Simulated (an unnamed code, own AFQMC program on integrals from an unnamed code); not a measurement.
**O2 (singlet): quantum Monte Carlo beside coupled cluster at distance O1–O2 = 1.193 Å, 6-31G**

How near does AFQMC come to the top of the ladder for O2 (singlet)?

The runs use the unnamed code, Gaussian basis, and an in-house AFQMC program on its integrals; all values are calculated; 6-31G, frozen cores.

The runs, in order: Full CI; PBE (unrestricted); r2SCAN (unrestricted); PBE0 (unrestricted); B3LYP (unrestricted); wB97M-V (unrestricted); B2PLYP (unrestricted); CCSD(T) on RHF; Full CI; CCSDT(Q) on RHF; CCSDTQ on RHF; Phaseless AFQMC, CISD trial on RHF; Phaseless AFQMC, single-determinant trial on RHF; Free-projection AFQMC, CISD trial on RHF; UHF; CCSD(T) on UHF; Full CI in the symmetry of the determinant; CCSDT(Q) on UHF; CCSDTQ on UHF; Phaseless AFQMC, CISD trial on UHF; Phaseless AFQMC, single-determinant trial on UHF; Free-projection AFQMC, CISD trial on UHF.

10 further runs of the same task are left out: 10 that didn't finish.

## 1. What is computed

The geometry derives from a PBE0/def2-TZVP stationary point (not a proven minimum). One bond is set to the value named and the two fragments are kept rigid.

2 atoms, charge 0, spin multiplicity 1.

Atoms are counted from 1 here; the program's logs count them from 0.

Bond lengths: O1–O2 1.193 Å.

## 2. Full CI

in.yaml

```yaml
crystal:
  periodic: [false, false, false]
  atoms:
    - {symbol: O, position_ang: [0.000000, 0.000000, 0.000000]}
    - {symbol: O, position_ang: [0.000000, 0.000000, 1.192971]}
basis:
  gaussian: {orbitals: 6-31G}
correlation: {method: fci, electrons: outside_noble_gas}
```

The run is started by

```console
$ dft run in.yaml --threads 1 --pin off --events-out ev --progress --plain --max-ram 24576MiB --backend cuda --devices 0, --max-vram 18GiB
```

The log of the run, cut to the lines that bear on the results:

```text
Functional definition: HF
  name "HF"
  cite "Fock, Z. Phys. 61, 126 (1930) doi:10.1007/BF01340294"
  parent pbe
[...]
272 factors; integrals over basis functions are off by at most 3.9e-8 eV
[...]
mean field -4067.06070980 eV, -149.4617243324 hartree, gradient 7.8e-6 eV, S^2 0.000000; 2 other end points of the search recorded, 0 dependent functions left out; unrestricted orbitals would lower it
[...]
unrestricted determinant -4068.53432748 eV, -149.5158787831 hartree, S^2 1.0119
2 core orbitals not correlated: weight in the atoms' cores, before any rotation towards them, 1.000 or more for the frozen orbitals, at most 0.000 for the correlated occupied ones
reference -4067.06070980 eV, -149.4617243324 hartree; 6, 6 occupied and 10, 10 virtual orbitals, 272 factors
state -4074.66055446 eV, -149.7410134724 hartree
Total energy: -4074.66055446 eV, -149.7410134724 hartree
```

Wall time 22 s (1 × NVIDIA H100 80GB HBM3 with 1 thread of AMD EPYC 7R13 (Zen 3), shared host); peak host memory 1.5 GiB.

From the report: 8,019,904 determinants, symmetry Ag.

## 3. PBE (unrestricted)

in.yaml, as its differences from that of step 2:

```diff
@@ -7,2 +7,4 @@
   gaussian: {orbitals: 6-31G}
-correlation: {method: fci, electrons: outside_noble_gas}
+magnetization: {spin_polarized: true, initial_magnetization: 0}
+hamiltonian: {xc: {name: PBE}}
+output: {orbitals: {seedname: orbitals}}
```

The run is started by

```console
$ dft run in.yaml --threads 1 --pin off --events-out ev --progress --plain --max-ram 8192MiB --backend cpu
```

The log of the run, cut to the lines that bear on the results:

```text
Functional definition: PBE
  name "PBE"
  cite "Perdew, Burke & Ernzerhof, Phys. Rev. Lett. 77, 3865 (1996) doi:10.1103/PhysRevLett.77.3865"
  parent pbe
[...]
155 factors; integrals over basis functions are off by at most 9.7e-5 eV
[...]
mean field -4084.70718113 eV, -150.1102201925 hartree, gradient 2.5e-5 eV, S^2 1.000824; 6 other end points of the search recorded, 0 dependent functions left out
reference -4084.70718829 eV, -150.1102204557 hartree; 8, 8 occupied and 10, 10 virtual orbitals, 155 factors
Total energy: -4084.70718829 eV, -150.1102204557 hartree
```

Wall time 0.76 s (1 thread of AMD EPYC 7R13 (Zen 3), shared host); peak memory 1.5 GiB.

From the report: ⟨S²⟩ of the determinant 1.001 (pure singlet: 0.00). The determinant is far from a pure spin state, so its energy mixes those of several spin states (harmless only where they are near-degenerate, as at dissociation).

## 4. r2SCAN (unrestricted)

in.yaml, as its differences from that of step 3:

```diff
@@ -8,3 +8,2 @@
 magnetization: {spin_polarized: true, initial_magnetization: 0}
-hamiltonian: {xc: {name: PBE}}
-output: {orbitals: {seedname: orbitals}}
+hamiltonian: {xc: {name: r2SCAN}}
```

The command is unchanged.

The log of the run, cut to the lines that bear on the results:

```text
Functional definition: r2SCAN
  name "r2SCAN"
  cite "Furness, Kaplan, Ning, Perdew & Sun, J. Phys. Chem. Lett. 11, 8208 (2020) doi:10.1021/acs.jpclett.0c02405"
  cite "Furness, Kaplan, Ning, Perdew & Sun, J. Phys. Chem. Lett. 11, 9248 (2020) doi:10.1021/acs.jpclett.0c03077"
  parent r2scan
[...]
155 factors; integrals over basis functions are off by at most 9.7e-5 eV
[...]
mean field -4086.57191899 eV, -150.1787480449 hartree, gradient 1.5e-5 eV, S^2 1.002416; 5 other end points of the search recorded, 0 dependent functions left out
reference -4086.57192091 eV, -150.1787481156 hartree; 8, 8 occupied and 10, 10 virtual orbitals, 155 factors
Total energy: -4086.57192091 eV, -150.1787481156 hartree
```

Run time: 1.5 s. Hardware: 1 thread of AMD EPYC 7R13 (Zen 3), shared host; peak memory 1.5 GiB.

From the report: ⟨S²⟩ of the determinant 1.002 (pure singlet: 0.00). The determinant is far from a pure spin state, so its energy mixes those of several spin states (harmless only where they are near-degenerate, as at dissociation).

## 5. PBE0 (unrestricted)

in.yaml, as its differences from that of step 4:

```diff
@@ -8,2 +8,3 @@
 magnetization: {spin_polarized: true, initial_magnetization: 0}
-hamiltonian: {xc: {name: r2SCAN}}
+hamiltonian: {xc: {name: PBE0}}
+output: {orbitals: {seedname: orbitals}}
```

Launched as before.

The log of the run, cut to the lines that bear on the results:

```text
Functional definition: PBE0
  name "PBE0"
  cite "Adamo & Barone, J. Chem. Phys. 110, 6158 (1999) doi:10.1063/1.478522"
  cite "Perdew, Burke & Ernzerhof, Phys. Rev. Lett. 77, 3865 (1996) doi:10.1103/PhysRevLett.77.3865"
  parent pbe
[...]
155 factors; integrals over basis functions are off by at most 9.7e-5 eV
[...]
mean field -4084.21869725 eV, -150.0922687412 hartree, gradient 4.4e-5 eV, S^2 1.002712; 4 other end points of the search recorded, 0 dependent functions left out
reference -4084.21870258 eV, -150.0922689368 hartree; 8, 8 occupied and 10, 10 virtual orbitals, 155 factors
Total energy: -4084.21870258 eV, -150.0922689368 hartree
```

Wall time 0.54 s (1 thread of AMD EPYC 7R13 (Zen 3), shared host); peak memory 1.5 GiB.

From the report: ⟨S²⟩ of the determinant 1.003 (pure singlet: 0.00). The determinant is far from a pure spin state, so its energy mixes those of several spin states (harmless only where they are near-degenerate, as at dissociation).

## 6. B3LYP (unrestricted)

in.yaml, as its differences from that of step 5:

```diff
@@ -8,3 +8,2 @@
 magnetization: {spin_polarized: true, initial_magnetization: 0}
-hamiltonian: {xc: {name: PBE0}}
-output: {orbitals: {seedname: orbitals}}
+hamiltonian: {xc: {name: B3LYP}}
```

Launched as before.

The log of the run, cut to the lines that bear on the results:

```text
Functional definition: B3LYP
  name "B3LYP"
  cite "Stephens, Devlin, Chabalowski & Frisch, J. Phys. Chem. 98, 11623 (1994) doi:10.1021/j100096a001"
  cite "Becke, Phys. Rev. A 38, 3098 (1988) doi:10.1103/PhysRevA.38.3098"
  cite "Lee, Yang & Parr, Phys. Rev. B 37, 785 (1988) doi:10.1103/PhysRevB.37.785"
  cite "Vosko, Wilk & Nusair, Can. J. Phys. 58, 1200 (1980) doi:10.1139/p80-159"
[...]
155 factors; integrals over basis functions are off by at most 9.7e-5 eV
[...]
mean field -4088.45178048 eV, -150.2478316806 hartree, gradient 4.3e-5 eV, S^2 1.002312; 4 other end points of the search recorded, 0 dependent functions left out
reference -4088.45185450 eV, -150.2478344006 hartree; 8, 8 occupied and 10, 10 virtual orbitals, 155 factors
Total energy: -4088.45185450 eV, -150.2478344006 hartree
```

It took 0.54 s on 1 thread of AMD EPYC 7R13 (Zen 3), shared host; peak memory 1.5 GiB.

From the report: ⟨S²⟩ of the determinant 1.002 (pure singlet: 0.00). The determinant is far from a pure spin state, so its energy mixes those of several spin states (harmless only where they are near-degenerate, as at dissociation).

## 7. wB97M-V (unrestricted)

in.yaml, as its differences from that of step 6:

```diff
@@ -8,2 +8,3 @@
 magnetization: {spin_polarized: true, initial_magnetization: 0}
-hamiltonian: {xc: {name: B3LYP}}
+hamiltonian: {xc: {name: wB97M-V}}
+output: {orbitals: {seedname: orbitals}}
```

The command is unchanged.

The log of the run, cut to the lines that bear on the results:

```text
Functional definition: wB97M-V
  name "wB97M-V"
  cite "Mardirossian & Head-Gordon, J. Chem. Phys. 144, 214110 (2016) doi:10.1063/1.4952647"
  cite "Becke, J. Chem. Phys. 107, 8554 (1997) doi:10.1063/1.475007"
  cite "Vydrov & Van Voorhis, J. Chem. Phys. 133, 244103 (2010) doi:10.1063/1.3521275"
  # Of w^i u^j: cxij and so on, Table III.
[...]
  gx(w, u) = 1 - cx + cx01*u + cx10*w
[...]
155 factors; integrals over basis functions are off by at most 9.7e-5 eV
78 factors; integrals over basis functions are off by at most 1.9e-6 eV
[...]
mean field -4087.24887826 eV, -150.2036258391 hartree, gradient 4.6e-5 eV, S^2 1.001799; 4 other end points of the search recorded, 0 dependent functions left out
reference -4087.24888711 eV, -150.2036261646 hartree; 8, 8 occupied and 10, 10 virtual orbitals, 155 factors
Total energy: -4087.24888711 eV, -150.2036261646 hartree
```

Wall time 1.8 s (1 thread of AMD EPYC 7R13 (Zen 3), shared host); peak memory 1.5 GiB.

From the report: ⟨S²⟩ of the determinant 1.002 (pure singlet: 0.00). The determinant is far from a pure spin state, so its energy mixes those of several spin states (harmless only where they are near-degenerate, as at dissociation).

## 8. B2PLYP (unrestricted)

in.yaml, as its differences from that of step 7:

```diff
@@ -8,3 +8,3 @@
 magnetization: {spin_polarized: true, initial_magnetization: 0}
-hamiltonian: {xc: {name: wB97M-V}}
-output: {orbitals: {seedname: orbitals}}
+hamiltonian: {xc: {name: B2PLYP}}
+correlation: {electrons: outside_noble_gas}
```

The command is unchanged.

The log of the run, cut to the lines that bear on the results:

```text
Functional definition: B2PLYP
  name "B2PLYP"
  cite "Grimme, J. Chem. Phys. 124, 034108 (2006) doi:10.1063/1.2148954"
  cite "Becke, Phys. Rev. A 38, 3098 (1988) doi:10.1103/PhysRevA.38.3098"
  cite "Lee, Yang & Parr, Phys. Rev. B 37, 785 (1988) doi:10.1103/PhysRevB.37.785"
[...]
155 factors; integrals over basis functions are off by at most 9.7e-5 eV
[...]
mean field -4081.84180739 eV, -150.0049196498 hartree, gradient 1.8e-6 eV, S^2 1.006385; 6 other end points of the search recorded, 0 dependent functions left out
2 core orbitals not correlated: weight in the atoms' cores, before any rotation towards them, 1.000 or more for the frozen orbitals, at most 0.000 for the correlated occupied ones
reference -4081.84185425 eV, -150.0049213717 hartree; 6, 6 occupied and 10, 10 virtual orbitals, 155 factors
second order -8.58520912 eV of doubles, -0.00000000 eV of singles
Total energy: -4084.15986071 eV, -150.0901065380 hartree
```

Wall time 0.94 s (1 thread of AMD EPYC 7R13 (Zen 3), shared host); peak memory 1.5 GiB.

From the report: ⟨S²⟩ of the determinant 1.006 (pure singlet: 0.00). The determinant is far from a pure spin state, so its energy mixes those of several spin states (harmless only where they are near-degenerate, as at dissociation).

## 9. CCSD(T) on RHF

in.yaml

```yaml
crystal:
  periodic: [false, false, false]
  atoms:
    - {symbol: O, position_ang: [0.000000, 0.000000, 0.000000]}
    - {symbol: O, position_ang: [0.000000, 0.000000, 1.192971]}
basis:
  gaussian: {orbitals: 6-31G}
magnetization: {spin_polarized: false}
correlation: {method: ccsd_t, electrons: outside_noble_gas, hamiltonian_folder: ham}
```

The run is started by

```console
$ dft run in.yaml --threads 1 --pin off --events-out ev --progress --plain --max-ram 24576MiB --backend cuda --devices 0, --max-vram 18GiB
```

The log of the run, cut to the lines that bear on the results:

```text
Functional definition: HF
  name "HF"
  cite "Fock, Z. Phys. 61, 126 (1930) doi:10.1007/BF01340294"
  parent pbe
[...]
155 factors; integrals over basis functions are off by at most 9.7e-5 eV
[...]
mean field -4067.06060624 eV, -149.4617205266 hartree, gradient 7.8e-6 eV, S^2 0.000000; 2 other end points of the search recorded, 0 dependent functions left out; unrestricted orbitals would lower it
[...]
reference -4067.06060624 eV, -149.4617205266 hartree; 6, 6 occupied and 10, 10 virtual orbitals, 155 factors
second order -7.23456762 eV of doubles, -0.00000000 eV of singles
cycle   1  -6.65556112 eV  change    5.8e-1 eV  update   7.9e-2
[...]
cycle  11  -7.09274525 eV  change    7.0e-6 eV  update   4.8e-6
perturbative correction -0.24230482 eV, -0.0089045380 hartree
Total energy: -4074.39565632 eV, -149.7312786451 hartree
```

Run time: 8 s. Hardware: 1 × NVIDIA H100 80GB HBM3 with 1 thread of AMD EPYC 7R13 (Zen 3), shared host; peak host memory 1.5 GiB.

From the report: correlation -7.3351 eV; T1 0.013; largest double amplitude 0.20.

This run also writes the integrals to the folder ham.

## 10. Full CI

in.yaml

```yaml
hamiltonian:
  integrals:
    folder: ../ham
correlation: {method: fci}
```

Same command.

The log of the run:

```text
Functional definition: HF
  name "HF"
  cite "Fock, Z. Phys. 61, 126 (1930) doi:10.1007/BF01340294"
  parent pbe
  exchange = exact_x
  correlation = 0
reference -4067.06060624 eV, -149.4617205266 hartree; 6, 6 occupied and 10, 10 virtual orbitals, 155 factors
state -4074.66035913 eV, -149.7410062939 hartree
Total energy: -4074.66035913 eV, -149.7410062939 hartree
```

Wall time 19 s (1 × NVIDIA H100 80GB HBM3 with 1 thread of AMD EPYC 7R13 (Zen 3), shared host); peak host memory 1.5 GiB.

From the report: 8,019,904 determinants.

## 11. CCSDT(Q) on RHF

in.yaml

```yaml
crystal:
  periodic: [false, false, false]
  atoms:
    - {symbol: O, position_ang: [0.000000, 0.000000, 0.000000]}
    - {symbol: O, position_ang: [0.000000, 0.000000, 1.192971]}
basis:
  gaussian: {orbitals: 6-31G}
magnetization: {spin_polarized: false}
correlation: {method: ccsdt_q, electrons: outside_noble_gas}
```

Same command.

The log of the run, cut to the lines that bear on the results:

```text
Functional definition: HF
  name "HF"
  cite "Fock, Z. Phys. 61, 126 (1930) doi:10.1007/BF01340294"
  parent pbe
[...]
272 factors; integrals over basis functions are off by at most 3.9e-8 eV
[...]
mean field -4067.06070980 eV, -149.4617243324 hartree, gradient 7.8e-6 eV, S^2 0.000000; 2 other end points of the search recorded, 0 dependent functions left out; unrestricted orbitals would lower it
unrestricted determinant -4068.53432748 eV, -149.5158787831 hartree, S^2 1.0119
[...]
reference -4067.06070980 eV, -149.4617243324 hartree; 6, 6 occupied and 10, 10 virtual orbitals, 272 factors
second order -7.23467983 eV of doubles, -0.00000000 eV of singles
cycle   1  -6.65564142 eV  change    5.8e-1 eV  update   8.9e-2
[...]
cycle  20  -7.46756103 eV  change    6.8e-7 eV  update   7.4e-8
perturbative correction -0.16614133 eV, -0.0061055812 hartree
WARN: these amplitudes may be one of several solutions (largest doubles amplitude 0.74, level shift 0.00 eV)
Total energy: -4074.69441216 eV, -149.7422577197 hartree
```

Run time: 7 s. Hardware: 1 × NVIDIA H100 80GB HBM3 with 1 thread of AMD EPYC 7R13 (Zen 3), shared host; peak host memory 1.5 GiB.

From the report: correlation -7.6337 eV; T1 0.012; largest double amplitude 0.74. The report flags that the cluster equations may have other roots.

## 12. CCSDTQ on RHF

in.yaml, as its differences from that of step 11:

```diff
@@ -8,2 +8,2 @@
 magnetization: {spin_polarized: false}
-correlation: {method: ccsdt_q, electrons: outside_noble_gas}
+correlation: {method: ccsdtq, electrons: outside_noble_gas}
```

The command is unchanged.

The log of the run, cut to the lines that bear on the results:

```text
Functional definition: HF
  name "HF"
  cite "Fock, Z. Phys. 61, 126 (1930) doi:10.1007/BF01340294"
  parent pbe
[...]
272 factors; integrals over basis functions are off by at most 3.9e-8 eV
[...]
mean field -4067.06070980 eV, -149.4617243324 hartree, gradient 7.8e-6 eV, S^2 0.000000; 2 other end points of the search recorded, 0 dependent functions left out; unrestricted orbitals would lower it
unrestricted determinant -4068.53432748 eV, -149.5158787831 hartree, S^2 1.0119
[...]
reference -4067.06070980 eV, -149.4617243324 hartree; 6, 6 occupied and 10, 10 virtual orbitals, 272 factors
second order -7.23467983 eV of doubles, -0.00000000 eV of singles
cycle   1  -6.65564029 eV  change    5.8e-1 eV  update   9.0e-2
[...]
cycle  21  -7.58796089 eV  change   -5.6e-7 eV  update   3.7e-7
WARN: these amplitudes may be one of several solutions (largest doubles amplitude 0.97, level shift 0.00 eV)
Total energy: -4074.64867069 eV, -149.7405767520 hartree
```

Run time: 9.5 s. Hardware: 1 × NVIDIA H100 80GB HBM3 with 1 thread of AMD EPYC 7R13 (Zen 3), shared host; peak host memory 1.5 GiB.

From the report: correlation -7.5880 eV; T1 0.012; largest double amplitude 0.97. The report flags that the cluster equations may have other roots.

## 13. Phaseless AFQMC, CISD trial on RHF

It reads the integrals that the CCSD(T) run on this determinant wrote.

The run is started by

```console
$ afqmc ham --method phaseless --trial cisd --walkers 4000 --populations 20 --least-time 60 --time-step 0.005 --steps-per-block 50 --equilibration-blocks 28 --max-blocks 4000 --target-error 0.00021 --factor-cut 1e-05 --seed 738 --release-times 0.24,0.51,0.99,1.62,2.4 --release-step 0.03 --release-every 3 --taylor-order 6
```

The log of the run:

```text
orbitals 16  electrons 6 6  factors 90 of 155
reference energy -149.46172053 Eh
CCSD correlation -0.26065343 Eh in 12 cycles, weight of the determinant in the CISD state 0.8887
energy of the start -149.722362 Eh
 block  time / (1/Eh)  mean weight  energy / Eh
     1     0.250  0.9998  -149.720302
     2     0.500  1.0001  -149.723785
     3     0.750  1.0001  -149.726018
     4     1.000  0.9998  -149.729266
     5     1.250  0.9999  -149.729614
     6     1.500  0.9999  -149.730474
     7     1.750  0.9999  -149.730778
     8     2.000  1.0000  -149.730898
     9     2.250  0.9999  -149.732033
    10     2.500  1.0000  -149.731861
    11     2.750  0.9999  -149.730748
    16     4.000  0.9996  -149.732568
    21     5.250  1.0002  -149.730134
    26     6.500  0.9999  -149.732796
    31     7.750  1.0000  -149.732112
    36     9.000  1.0000  -149.733311
    41    10.250  1.0000  -149.734043
    46    11.500  0.9996  -149.733296
    51    12.750  1.0000  -149.733482
    56    14.000  0.9998  -149.732678
    61    15.250  0.9998  -149.734455
    66    16.500  0.9999  -149.732847
    71    17.750  1.0001  -149.735079
    76    19.000  1.0000  -149.732253
    81    20.250  0.9996  -149.736097
    86    21.500  1.0004  -149.736118
    91    22.750  0.9998  -149.737418
    96    24.000  1.0001  -149.735052
   101    25.250  1.0000  -149.735600
   106    26.500  0.9996  -149.736082
   111    27.750  0.9998  -149.737885
   116    29.000  1.0000  -149.737352
   121    30.250  1.0003  -149.736425
   126    31.500  1.0002  -149.735494
   131    32.750  1.0002  -149.734867
   136    34.000  1.0001  -149.739695
   141    35.250  0.9995  -149.736556
   146    36.500  1.0001  -149.735327
   151    37.750  1.0003  -149.737540
   156    39.000  1.0003  -149.736138
   161    40.250  1.0000  -149.738311
   166    41.500  0.9999  -149.736002
   171    42.750  1.0002  -149.735112
   176    44.000  0.9992  -149.737700
   181    45.250  1.0001  -149.737939
   186    46.500  0.9999  -149.734233
   191    47.750  1.0003  -149.736217
   196    49.000  0.9998  -149.735195
   201    50.250  0.9997  -149.737269
   206    51.500  1.0000  -149.735796
   211    52.750  1.0004  -149.736580
   216    54.000  0.9997  -149.733346
error from the spread of 20 populations
released: time / (1/Eh)  energy / Eh  error  mean overlap
  0.24  -149.736092  0.000227  1.0002
  0.51  -149.736087  0.000132  1.0003
  0.99  -149.736675  0.000147  1.0010
  1.62  -149.736601  0.000232  1.0019
  2.40  -149.736800  0.000322  1.0070
energy -149.735393 +/- 0.000199 Eh
```

Energy -4074.5076 ± 0.0054 eV. The run doesn't count as converged. Caveats: constraint bias not in the error; halves of the run differ.

[end of part 1 of 2]
